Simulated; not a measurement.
# CH₂N (doublet): PBE, BLYP, r2SCAN, B97M-V, PBE0, B3LYP, wB97M-V, B2PLYP over vertical spin and charge gaps, def2-QZVPP, part 2 of 3

Gaussian basis; def2-QZVPP, all electrons in the functionals, frozen cores in the correlation of double hybrids and RPA. The steps go on from the part before.

### Step 14. B97M-V, charge 0, doublet

Contents of in.yaml:

```yaml
crystal:
  periodic: [false, false, false]
  atoms:
    - {symbol: N, position_ang: [0.000000, 0.000000, 0.660040]}
    - {symbol: C, position_ang: [0.000000, 0.000000, -0.576764]}
    - {symbol: H, position_ang: [0.000000, -0.937350, -1.149693]}
    - {symbol: H, position_ang: [0.000000, 0.937349, -1.149693]}
basis:
  gaussian: {orbitals: "def2-QZVPP.json"}
magnetization: {spin_polarized: true, initial_magnetization: 1}
hamiltonian: {xc: {name: B97M-V}}
```

Started as:

```console
> dft run in.yaml --threads 1 --pin off --events-out ev --progress --plain --max-ram 2393MiB
```

Log, cut to the lines that bear on the results:

```text
Functional definition: B97M-V
  name "B97M-V"
  cite "Mardirossian & Head-Gordon, J. Chem. Phys. 142, 074111 (2015) doi:10.1063/1.4907719"
  cite "Becke, J. Chem. Phys. 107, 8554 (1997) doi:10.1063/1.475007"
  cite "Vydrov & Van Voorhis, J. Chem. Phys. 133, 244103 (2010) doi:10.1063/1.3521275"
  # Of w^i u^j: cxij and so on, Table III.
[...]
  gx(w, u) = cx00 + cx01*u + cx02*u^2 + (cx10 + cx11*u)*w
[...]
  gos(w, u) = cos00 + cos01*u + cos03*u^3 + cos10*w + cos32*w^3*u^2
[...]
      + integral(e_c_pw_mod_opposite_spin*gos(b97_w_opposite, b97_u_opposite)) + vv10(b, c)
470 factors; their error is unknown
[...]
mean field -2558.24546657 eV, -94.0137868555 hartree, gradient 3.9e-5 eV, S^2 0.761085; 0 other end points of the search recorded, 0 dependent functions left out
reference -2558.24551716 eV, -94.0137887145 hartree; 8, 7 occupied and 166, 167 virtual orbitals, 470 factors
Total energy: -2558.24551716 eV, -94.0137887145 hartree
```

Run time: 2.6 s. Hardware: 1 thread of AMD EPYC 9R45, shared host; peak memory 0.29 GiB.

From the report: ⟨S²⟩ of the determinant 0.761 (pure doublet: 0.75).

### Step 15. B97M-V, charge 0, quartet

Edit in.yaml of step 14 so:

```diff
@@ -9,3 +9,3 @@
   gaussian: {orbitals: "def2-QZVPP.json"}
-magnetization: {spin_polarized: true, initial_magnetization: 1}
+magnetization: {spin_polarized: true, initial_magnetization: 3}
 hamiltonian: {xc: {name: B97M-V}}
```

Same command.

Log, cut to the lines that bear on the results:

```text
Functional definition: B97M-V
  name "B97M-V"
  cite "Mardirossian & Head-Gordon, J. Chem. Phys. 142, 074111 (2015) doi:10.1063/1.4907719"
  cite "Becke, J. Chem. Phys. 107, 8554 (1997) doi:10.1063/1.475007"
  cite "Vydrov & Van Voorhis, J. Chem. Phys. 133, 244103 (2010) doi:10.1063/1.3521275"
  # Of w^i u^j: cxij and so on, Table III.
[...]
  gx(w, u) = cx00 + cx01*u + cx02*u^2 + (cx10 + cx11*u)*w
[...]
  gos(w, u) = cos00 + cos01*u + cos03*u^3 + cos10*w + cos32*w^3*u^2
[...]
      + integral(e_c_pw_mod_opposite_spin*gos(b97_w_opposite, b97_u_opposite)) + vv10(b, c)
470 factors; their error is unknown
[...]
mean field -2553.02938317 eV, -93.8220993260 hartree, gradient 1.9e-5 eV, S^2 3.761581; 1 other end points of the search recorded, 0 dependent functions left out
reference -2553.02943640 eV, -93.8221012822 hartree; 9, 6 occupied and 165, 168 virtual orbitals, 470 factors
Total energy: -2553.02943640 eV, -93.8221012822 hartree
```

Wall time 2.8 s (1 thread of AMD EPYC 9R45, shared host); peak memory 0.29 GiB.

From the report: ⟨S²⟩ of the determinant 3.762 (pure quartet: 3.75).

From charge 0, doublet: +5.216 eV.

### Step 16. B97M-V, charge 1, singlet

Edit in.yaml of step 15 so:

```diff
@@ -9,3 +9,4 @@
   gaussian: {orbitals: "def2-QZVPP.json"}
-magnetization: {spin_polarized: true, initial_magnetization: 3}
+total_charge: 1
+magnetization: {spin_polarized: true, initial_magnetization: 0}
 hamiltonian: {xc: {name: B97M-V}}
```

Same command.

Log, cut to the lines that bear on the results:

```text
Functional definition: B97M-V
  name "B97M-V"
  cite "Mardirossian & Head-Gordon, J. Chem. Phys. 142, 074111 (2015) doi:10.1063/1.4907719"
  cite "Becke, J. Chem. Phys. 107, 8554 (1997) doi:10.1063/1.475007"
  cite "Vydrov & Van Voorhis, J. Chem. Phys. 133, 244103 (2010) doi:10.1063/1.3521275"
  # Of w^i u^j: cxij and so on, Table III.
[...]
  gx(w, u) = cx00 + cx01*u + cx02*u^2 + (cx10 + cx11*u)*w
[...]
  gos(w, u) = cos00 + cos01*u + cos03*u^3 + cos10*w + cos32*w^3*u^2
[...]
      + integral(e_c_pw_mod_opposite_spin*gos(b97_w_opposite, b97_u_opposite)) + vv10(b, c)
470 factors; their error is unknown
[...]
mean field -2547.67966788 eV, -93.6255009155 hartree, gradient 9.9e-6 eV, S^2 0.000000; 2 other end points of the search recorded, 0 dependent functions left out
reference -2547.67970580 eV, -93.6255023089 hartree; 7, 7 occupied and 167, 167 virtual orbitals, 470 factors
Total energy: -2547.67970580 eV, -93.6255023089 hartree
```

Wall time 5 s (1 thread of AMD EPYC 9R45, shared host); peak memory 0.33 GiB.

From the report: ⟨S²⟩ of the determinant 0.000 (pure singlet: 0.00).

From charge 0, doublet: +10.566 eV.

### Step 17. B97M-V, charge 1, triplet

Edit in.yaml of step 16 so:

```diff
@@ -10,3 +10,3 @@
 total_charge: 1
-magnetization: {spin_polarized: true, initial_magnetization: 0}
+magnetization: {spin_polarized: true, initial_magnetization: 2}
 hamiltonian: {xc: {name: B97M-V}}
```

Launched as before.

Log, cut to the lines that bear on the results:

```text
Functional definition: B97M-V
  name "B97M-V"
  cite "Mardirossian & Head-Gordon, J. Chem. Phys. 142, 074111 (2015) doi:10.1063/1.4907719"
  cite "Becke, J. Chem. Phys. 107, 8554 (1997) doi:10.1063/1.475007"
  cite "Vydrov & Van Voorhis, J. Chem. Phys. 133, 244103 (2010) doi:10.1063/1.3521275"
  # Of w^i u^j: cxij and so on, Table III.
[...]
  gx(w, u) = cx00 + cx01*u + cx02*u^2 + (cx10 + cx11*u)*w
[...]
  gos(w, u) = cos00 + cos01*u + cos03*u^3 + cos10*w + cos32*w^3*u^2
[...]
      + integral(e_c_pw_mod_opposite_spin*gos(b97_w_opposite, b97_u_opposite)) + vv10(b, c)
470 factors; their error is unknown
[...]
mean field -2545.54785580 eV, -93.5471582662 hartree, gradient 2.3e-6 eV, S^2 2.006344; 4 other end points of the search recorded, 0 dependent functions left out
reference -2545.54789763 eV, -93.5471598035 hartree; 8, 6 occupied and 166, 168 virtual orbitals, 470 factors
Total energy: -2545.54789763 eV, -93.5471598035 hartree
```

Run time: 8.5 s. Hardware: 1 thread of AMD EPYC 9R45, shared host; peak memory 0.36 GiB.

From the report: ⟨S²⟩ of the determinant 2.006 (pure triplet: 2.00).

From charge 0, doublet: +12.698 eV.

### Step 18. PBE0, charge 0, doublet

Edit in.yaml of step 17 so:

```diff
@@ -9,4 +9,4 @@
   gaussian: {orbitals: "def2-QZVPP.json"}
-total_charge: 1
-magnetization: {spin_polarized: true, initial_magnetization: 2}
-hamiltonian: {xc: {name: B97M-V}}
+magnetization: {spin_polarized: true, initial_magnetization: 1}
+hamiltonian: {xc: {name: PBE0}}
+output: {orbitals: {seedname: orbitals}}
```

Launched as before.

Log, cut to the lines that bear on the results:

```text
Functional definition: PBE0
  name "PBE0"
  cite "Adamo & Barone, J. Chem. Phys. 110, 6158 (1999) doi:10.1063/1.478522"
  cite "Perdew, Burke & Ernzerhof, Phys. Rev. Lett. 77, 3865 (1996) doi:10.1103/PhysRevLett.77.3865"
  parent pbe
[...]
470 factors; their error is unknown
[...]
mean field -2555.39989396 eV, -93.9092139909 hartree, gradient 3.2e-6 eV, S^2 0.762353; 0 other end points of the search recorded, 0 dependent functions left out
reference -2555.39992182 eV, -93.9092150146 hartree; 8, 7 occupied and 166, 167 virtual orbitals, 470 factors
Total energy: -2555.39992182 eV, -93.9092150146 hartree
```

Wall time 0.99 s (1 thread of AMD EPYC 9R45, shared host).

From the report: ⟨S²⟩ of the determinant 0.762 (pure doublet: 0.75).

### Step 19. PBE0, charge 0, quartet

Edit in.yaml of step 18 so:

```diff
@@ -9,3 +9,3 @@
   gaussian: {orbitals: "def2-QZVPP.json"}
-magnetization: {spin_polarized: true, initial_magnetization: 1}
+magnetization: {spin_polarized: true, initial_magnetization: 3}
 hamiltonian: {xc: {name: PBE0}}
```

Same command.

Log, cut to the lines that bear on the results:

```text
Functional definition: PBE0
  name "PBE0"
  cite "Adamo & Barone, J. Chem. Phys. 110, 6158 (1999) doi:10.1063/1.478522"
  cite "Perdew, Burke & Ernzerhof, Phys. Rev. Lett. 77, 3865 (1996) doi:10.1103/PhysRevLett.77.3865"
  parent pbe
[...]
470 factors; their error is unknown
[...]
mean field -2550.29250173 eV, -93.7215207883 hartree, gradient 1.5e-5 eV, S^2 3.758842; 1 other end points of the search recorded, 0 dependent functions left out
reference -2550.29253030 eV, -93.7215218382 hartree; 9, 6 occupied and 165, 168 virtual orbitals, 470 factors
Total energy: -2550.29253030 eV, -93.7215218382 hartree
```

Run time: 1.1 s. Hardware: 1 thread of AMD EPYC 9R45, shared host.

From the report: ⟨S²⟩ of the determinant 3.759 (pure quartet: 3.75).

From charge 0, doublet: +5.107 eV.

### Step 20. PBE0, charge 1, singlet

Edit in.yaml of step 19 so:

```diff
@@ -9,3 +9,4 @@
   gaussian: {orbitals: "def2-QZVPP.json"}
-magnetization: {spin_polarized: true, initial_magnetization: 3}
+total_charge: 1
+magnetization: {spin_polarized: true, initial_magnetization: 0}
 hamiltonian: {xc: {name: PBE0}}
```

Launched as before.

Log, cut to the lines that bear on the results:

```text
Functional definition: PBE0
  name "PBE0"
  cite "Adamo & Barone, J. Chem. Phys. 110, 6158 (1999) doi:10.1063/1.478522"
  cite "Perdew, Burke & Ernzerhof, Phys. Rev. Lett. 77, 3865 (1996) doi:10.1103/PhysRevLett.77.3865"
  parent pbe
[...]
470 factors; their error is unknown
[...]
mean field -2544.66661922 eV, -93.5147734194 hartree, gradient 2.0e-5 eV, S^2 0.000000; 2 other end points of the search recorded, 0 dependent functions left out
reference -2544.66663907 eV, -93.5147741489 hartree; 7, 7 occupied and 167, 167 virtual orbitals, 470 factors
Total energy: -2544.66663907 eV, -93.5147741489 hartree
```

It took 1.4 s on 1 thread of AMD EPYC 9R45, shared host.

From the report: ⟨S²⟩ of the determinant 0.000 (pure singlet: 0.00).

From charge 0, doublet: +10.733 eV.

### Step 21. PBE0, charge 1, triplet

Edit in.yaml of step 20 so:

```diff
@@ -10,3 +10,3 @@
 total_charge: 1
-magnetization: {spin_polarized: true, initial_magnetization: 0}
+magnetization: {spin_polarized: true, initial_magnetization: 2}
 hamiltonian: {xc: {name: PBE0}}
```

Launched as before.

Log, cut to the lines that bear on the results:

```text
Functional definition: PBE0
  name "PBE0"
  cite "Adamo & Barone, J. Chem. Phys. 110, 6158 (1999) doi:10.1063/1.478522"
  cite "Perdew, Burke & Ernzerhof, Phys. Rev. Lett. 77, 3865 (1996) doi:10.1103/PhysRevLett.77.3865"
  parent pbe
[...]
470 factors; their error is unknown
[...]
mean field -2542.65737158 eV, -93.4409349304 hartree, gradient 2.7e-6 eV, S^2 2.004962; 1 other end points of the search recorded, 0 dependent functions left out
reference -2542.65739343 eV, -93.4409357335 hartree; 8, 6 occupied and 166, 168 virtual orbitals, 470 factors
Total energy: -2542.65739343 eV, -93.4409357335 hartree
```

It took 2 s on 1 thread of AMD EPYC 9R45, shared host; peak memory 0.31 GiB.

From the report: ⟨S²⟩ of the determinant 2.005 (pure triplet: 2.00).

From charge 0, doublet: +12.743 eV.

### Step 22. B3LYP, charge 0, doublet

Edit in.yaml of step 21 so:

```diff
@@ -9,5 +9,3 @@
   gaussian: {orbitals: "def2-QZVPP.json"}
-total_charge: 1
-magnetization: {spin_polarized: true, initial_magnetization: 2}
-hamiltonian: {xc: {name: PBE0}}
-output: {orbitals: {seedname: orbitals}}
+magnetization: {spin_polarized: true, initial_magnetization: 1}
+hamiltonian: {xc: {name: B3LYP}}
```

The command is unchanged.

Log, cut to the lines that bear on the results:

```text
Functional definition: B3LYP
  name "B3LYP"
  cite "Stephens, Devlin, Chabalowski & Frisch, J. Phys. Chem. 98, 11623 (1994) doi:10.1021/j100096a001"
  cite "Becke, Phys. Rev. A 38, 3098 (1988) doi:10.1103/PhysRevA.38.3098"
  cite "Lee, Yang & Parr, Phys. Rev. B 37, 785 (1988) doi:10.1103/PhysRevB.37.785"
  cite "Vosko, Wilk & Nusair, Can. J. Phys. 58, 1200 (1980) doi:10.1139/p80-159"
[...]
470 factors; their error is unknown
[...]
mean field -2558.66394279 eV, -94.0291655728 hartree, gradient 5.3e-5 eV, S^2 0.759681; 0 other end points of the search recorded, 0 dependent functions left out
reference -2558.66415118 eV, -94.0291732309 hartree; 8, 7 occupied and 166, 167 virtual orbitals, 470 factors
Total energy: -2558.66415118 eV, -94.0291732309 hartree
```

Wall time 0.97 s (1 thread of AMD EPYC 9R45, shared host).

From the report: ⟨S²⟩ of the determinant 0.760 (pure doublet: 0.75).

### Step 23. B3LYP, charge 0, quartet

Edit in.yaml of step 22 so:

```diff
@@ -9,3 +9,3 @@
   gaussian: {orbitals: "def2-QZVPP.json"}
-magnetization: {spin_polarized: true, initial_magnetization: 1}
+magnetization: {spin_polarized: true, initial_magnetization: 3}
 hamiltonian: {xc: {name: B3LYP}}
```

Launched as before.

Log, cut to the lines that bear on the results:

```text
Functional definition: B3LYP
  name "B3LYP"
  cite "Stephens, Devlin, Chabalowski & Frisch, J. Phys. Chem. 98, 11623 (1994) doi:10.1021/j100096a001"
  cite "Becke, Phys. Rev. A 38, 3098 (1988) doi:10.1103/PhysRevA.38.3098"
  cite "Lee, Yang & Parr, Phys. Rev. B 37, 785 (1988) doi:10.1103/PhysRevB.37.785"
  cite "Vosko, Wilk & Nusair, Can. J. Phys. 58, 1200 (1980) doi:10.1139/p80-159"
[...]
470 factors; their error is unknown
[...]
mean field -2553.38348342 eV, -93.8351122702 hartree, gradient 2.6e-5 eV, S^2 3.757431; 1 other end points of the search recorded, 0 dependent functions left out
reference -2553.38369175 eV, -93.8351199262 hartree; 9, 6 occupied and 165, 168 virtual orbitals, 470 factors
Total energy: -2553.38369175 eV, -93.8351199262 hartree
```

Run time: 1.2 s. Hardware: 1 thread of AMD EPYC 9R45, shared host.

From the report: ⟨S²⟩ of the determinant 3.757 (pure quartet: 3.75).

From charge 0, doublet: +5.280 eV.

### Step 24. B3LYP, charge 1, singlet

Edit in.yaml of step 23 so:

```diff
@@ -9,3 +9,4 @@
   gaussian: {orbitals: "def2-QZVPP.json"}
-magnetization: {spin_polarized: true, initial_magnetization: 3}
+total_charge: 1
+magnetization: {spin_polarized: true, initial_magnetization: 0}
 hamiltonian: {xc: {name: B3LYP}}
```

The command is unchanged.

Log, cut to the lines that bear on the results:

```text
Functional definition: B3LYP
  name "B3LYP"
  cite "Stephens, Devlin, Chabalowski & Frisch, J. Phys. Chem. 98, 11623 (1994) doi:10.1021/j100096a001"
  cite "Becke, Phys. Rev. A 38, 3098 (1988) doi:10.1103/PhysRevA.38.3098"
  cite "Lee, Yang & Parr, Phys. Rev. B 37, 785 (1988) doi:10.1103/PhysRevB.37.785"
  cite "Vosko, Wilk & Nusair, Can. J. Phys. 58, 1200 (1980) doi:10.1139/p80-159"
[...]
470 factors; their error is unknown
[...]
mean field -2547.94727855 eV, -93.6353354260 hartree, gradient 2.7e-5 eV, S^2 0.000000; 2 other end points of the search recorded, 0 dependent functions left out
reference -2547.94744391 eV, -93.6353415028 hartree; 7, 7 occupied and 167, 167 virtual orbitals, 470 factors
Total energy: -2547.94744391 eV, -93.6353415028 hartree
```

Wall time 1.4 s (1 thread of AMD EPYC 9R45, shared host).

From the report: ⟨S²⟩ of the determinant 0.000 (pure singlet: 0.00).

From charge 0, doublet: +10.717 eV.

### Step 25. B3LYP, charge 1, triplet

Edit in.yaml of step 24 so:

```diff
@@ -10,3 +10,3 @@
 total_charge: 1
-magnetization: {spin_polarized: true, initial_magnetization: 0}
+magnetization: {spin_polarized: true, initial_magnetization: 2}
 hamiltonian: {xc: {name: B3LYP}}
```

Launched as before.

Log, cut to the lines that bear on the results:

```text
Functional definition: B3LYP
  name "B3LYP"
  cite "Stephens, Devlin, Chabalowski & Frisch, J. Phys. Chem. 98, 11623 (1994) doi:10.1021/j100096a001"
  cite "Becke, Phys. Rev. A 38, 3098 (1988) doi:10.1103/PhysRevA.38.3098"
  cite "Lee, Yang & Parr, Phys. Rev. B 37, 785 (1988) doi:10.1103/PhysRevB.37.785"
  cite "Vosko, Wilk & Nusair, Can. J. Phys. 58, 1200 (1980) doi:10.1139/p80-159"
[...]
470 factors; their error is unknown
[...]
mean field -2545.81501484 eV, -93.5569761798 hartree, gradient 2.6e-6 eV, S^2 2.004249; 1 other end points of the search recorded, 0 dependent functions left out
reference -2545.81518574 eV, -93.5569824606 hartree; 8, 6 occupied and 166, 168 virtual orbitals, 470 factors
Total energy: -2545.81518574 eV, -93.5569824606 hartree
```

Run time: 2.3 s. Hardware: 1 thread of AMD EPYC 9R45, shared host; peak memory 0.31 GiB.

From the report: ⟨S²⟩ of the determinant 2.004 (pure triplet: 2.00).

From charge 0, doublet: +12.849 eV.

(Continued in part 3 of 3.)
